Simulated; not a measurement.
# LiH (singlet): one geometry, many settings

Aim: run LiH (singlet) at one geometry under a spread of methods and options, and see what each costs and gives.

The runs use an electronic-structure code, Gaussian basis; the settings change from run to run.

21 further runs of the same task are left out: 10 for a known fault of the program, 1 that didn't finish, 10 set aside as unsound or not needed.

**1. What is computed**

The geometry is an MP2(full)/6-31G* stationary point (not a proven minimum).

2 atoms, charge 0, spin multiplicity 1.

Atoms are counted from 1 here; the program's logs count them from 0.

Bond lengths: Li1–H2 1.640 Å.

**2. CCSD on RHF/6-31G***

Input file in.yaml:

```yaml
crystal:
  periodic: [false, false, false]
  atoms:
    - {symbol: Li, position_ang: [0.000000, 0.000000, 0.000000]}
    - {symbol: H, position_ang: [0.000000, 0.000000, 1.640000]}
basis:
  gaussian: {orbitals: "6-31G*"}
magnetization: {spin_polarized: false}
correlation: {method: ccsd, electrons: outside_noble_gas}
scf: {lower_state_search: full}
```

Started as:

```console
$ dft run in.yaml --threads 1 --pin off --events-out ev --progress --plain --max-ram 2502MiB
```

Log:

```text
Functional definition: HF
  name "HF"
  cite "Fock, Z. Phys. 61, 126 (1930) doi:10.1007/BF01340294"
  parent pbe
  exchange = exact_x
  correlation = 0
173 factors; integrals over basis functions are off by at most 3.2e-4 eV
mean field evaluation 1: about -216.9683 eV, gradient 5.4e0 eV
mean field evaluation 2: about -216.9850 eV, gradient 5.5e0 eV
mean field evaluation 4: about -217.1698 eV, gradient 2.1e-1 eV
mean field evaluation 8: about -217.1704 eV, gradient 6.2e-7 eV
mean field -217.17042946 eV, -7.9808660792 hartree, gradient 8.8e-6 eV, S^2 0.000000; 0 other end points of the search recorded, 0 dependent functions left out
1 core orbitals not correlated: weight in the atoms' cores, before any rotation towards them, 1.000 or more for the frozen orbitals, at most 0.000 for the correlated occupied ones
reference -217.17042946 eV, -7.9808660792 hartree; 1, 1 occupied and 15, 15 virtual orbitals, 173 factors
second order -0.41067864 eV of doubles, -0.00000000 eV of singles
cycle   1  -0.52260319 eV  change   -1.1e-1 eV  update   3.6e-2
cycle   2  -0.59222081 eV  change   -7.0e-2 eV  update   1.9e-2
cycle   3  -0.59976364 eV  change   -7.5e-3 eV  update   8.3e-3
cycle   4  -0.59997644 eV  change   -2.1e-4 eV  update   3.5e-3
cycle   5  -0.60010762 eV  change   -1.3e-4 eV  update   1.4e-3
cycle   6  -0.60014997 eV  change   -4.2e-5 eV  update   2.4e-4
cycle   7  -0.60021229 eV  change   -6.2e-5 eV  update   6.1e-5
cycle   8  -0.60022399 eV  change   -1.2e-5 eV  update   1.9e-5
cycle   9  -0.60021912 eV  change    4.9e-6 eV  update   4.2e-6
cycle  10  -0.60021837 eV  change    7.5e-7 eV  update   8.2e-7
Total energy: -217.77064783 eV, -8.0029236975 hartree
```

Run time: 0.15 s. Hardware: 1 thread of AMD EPYC 7R43, shared host.

From the report: correlation -0.6002 eV; T1 0.031; largest double amplitude 0.06.

**3. CASCI(2,6)/cc-pVDZ**

Input file in.yaml:

```yaml
crystal:
  periodic: [false, false, false]
  atoms:
    - {symbol: Li, position_ang: [0.000000, 0.000000, 0.000000]}
    - {symbol: H, position_ang: [0.000000, 0.000000, 1.640000]}
basis:
  gaussian: {orbitals: cc-pVDZ}
correlation: {active_space: {window: {electrons: 2, orbitals: 6}, fixed_orbitals: true}}
```

The command is unchanged.

Log:

```text
Functional definition: HF
  name "HF"
  cite "Fock, Z. Phys. 61, 126 (1930) doi:10.1007/BF01340294"
  parent pbe
  exchange = exact_x
  correlation = 0
172 factors; integrals over basis functions are off by at most 7.1e-4 eV
mean field evaluation 1: about -217.0601 eV, gradient 5.4e0 eV
mean field evaluation 2: about -217.0709 eV, gradient 5.4e0 eV
mean field evaluation 4: about -217.2478 eV, gradient 2.2e-1 eV
mean field evaluation 8: about -217.2485 eV, gradient 8.6e-7 eV
mean field -217.24850138 eV, -7.9837351694 hartree, gradient 1.7e-6 eV, S^2 0.000000; 0 other end points of the search recorded, 0 dependent functions left out
reference -217.24850138 eV, -7.9837351694 hartree; 2, 2 occupied and 17, 17 virtual orbitals, 172 factors
state -217.28692207 eV, -7.9851471036 hartree
Total energy: -217.28692207 eV, -7.9851471036 hartree
```

Wall time 0.12 s (1 thread of AMD EPYC 7R43, shared host).

From the report: 18 determinants; active occupations 2.00, 0.00, 0.00, 0.00, 0.00, 0.00.

**4. CCSD(T)/def2-SVPD**

Input file in.yaml:

```yaml
crystal:
  periodic: [false, false, false]
  atoms:
    - {symbol: Li, position_ang: [0.000000, 0.000000, 0.000000]}
    - {symbol: H, position_ang: [0.000000, 0.000000, 1.640000]}
basis:
  gaussian: {orbitals: def2-SVPD}
magnetization: {spin_polarized: false}
hamiltonian: {xc: {name: PBE0}}
correlation: {method: ccsd_t, electrons: all}
output: {forces: true}
```

The command is unchanged.

Log, cut to the lines that bear on the results:

```text
Functional definition: PBE0
  name "PBE0"
  cite "Adamo & Barone, J. Chem. Phys. 110, 6158 (1999) doi:10.1063/1.478522"
  cite "Perdew, Burke & Ernzerhof, Phys. Rev. Lett. 77, 3865 (1996) doi:10.1103/PhysRevLett.77.3865"
  parent pbe
[...]
246 factors; integrals over basis functions are off by at most 6.8e-4 eV
[...]
mean field -218.90762228 eV, -8.0447067380 hartree, gradient 1.8e-6 eV, S^2 0.000000; 0 other end points of the search recorded, 0 dependent functions left out
reference -217.10806177 eV, -7.9785741088 hartree; 2, 2 occupied and 18, 18 virtual orbitals, 246 factors
second order -0.72618037 eV of doubles, -0.01683289 eV of singles
cycle   1  -0.90729362 eV  change   -1.6e-1 eV  update   3.6e-2
[...]
cycle  10  -0.98283126 eV  change   -3.5e-7 eV  update   1.3e-6
perturbative correction -0.00112451 eV, -0.0000413248 hartree
[...]
Total energy: -218.09201753 eV, -8.0147338163 hartree
Atom 0 at     0.000000     0.000000     0.000000 Å, force    -0.000000    -0.000000     0.209047 eV/Å
Atom 1 at     0.000000     0.000000     1.640000 Å, force    -0.000000    -0.000000    -0.209047 eV/Å
Dipole moment:    -0.000000    -0.000000    -1.252709 e Å
```

It took 0.54 s on 1 thread of AMD EPYC 7R43, shared host.

From the report: correlation -0.9840 eV; T1 0.009; largest double amplitude 0.05. The orbitals are Kohn-Sham ones, so correlation energy and T1 don't compare with those on Hartree-Fock orbitals.

**5. CISDTQ/6-31G***

Input file in.yaml:

```yaml
crystal:
  periodic: [false, false, false]
  atoms:
    - {symbol: Li, position_ang: [0.000000, 0.000000, 0.000000]}
    - {symbol: H, position_ang: [0.000000, 0.000000, 1.640000]}
basis:
  gaussian: {orbitals: "6-31G*"}
correlation: {active_space: {ras: {orbitals: [2, 0, 15], electrons: 4, max_holes: 4, max_particles: 4}, fixed_orbitals: true}}
```

The command is unchanged.

Log:

```text
Functional definition: HF
  name "HF"
  cite "Fock, Z. Phys. 61, 126 (1930) doi:10.1007/BF01340294"
  parent pbe
  exchange = exact_x
  correlation = 0
173 factors; integrals over basis functions are off by at most 3.2e-4 eV
mean field evaluation 1: about -216.9683 eV, gradient 5.4e0 eV
mean field evaluation 2: about -216.9850 eV, gradient 5.5e0 eV
mean field evaluation 4: about -217.1698 eV, gradient 2.1e-1 eV
mean field evaluation 8: about -217.1704 eV, gradient 6.2e-7 eV
mean field -217.17042946 eV, -7.9808660792 hartree, gradient 8.8e-6 eV, S^2 0.000000; 0 other end points of the search recorded, 0 dependent functions left out
reference -217.17042946 eV, -7.9808660792 hartree; 2, 2 occupied and 15, 15 virtual orbitals, 173 factors
state -217.78581468 eV, -8.0034810688 hartree
Total energy: -217.78581468 eV, -8.0034810688 hartree
```

It took 0.58 s on 1 thread of AMD EPYC 7R43, shared host.

From the report: 5,140 determinants.

**6. All runs side by side**

Where basis and cores are those of an earlier FCI/6-31G* run (-217.7706 eV), and the state is the same kind, the miss against it is given.

```csv
level,correlated,functions,energy (eV),from FCI (meV),time
CCSD on RHF/6-31G*,outside noble gas,17,-217.7706,0.0,0.15 s
"CASCI(2,6)/cc-pVDZ",,19,-217.2869,,0.12 s
CCSD(T)/def2-SVPD (on PBE0 orbitals),all,20,-218.0920,,0.54 s
CISDTQ/6-31G*,all,17,-217.7858,,0.58 s
```

**7. Results**

```
quantity                       value
    runs                           4
quickest  CASCI(2,6)/cc-pVDZ, 0.12 s
 slowest       CISDTQ/6-31G*, 0.58 s
```

What this shows: Total energies in different bases, with other cores or another treatment of relativity can't be set against each other. CISDTQ/6-31G* took 5 times as long as CASCI(2,6)/cc-pVDZ; the jobs differ in more than the method.
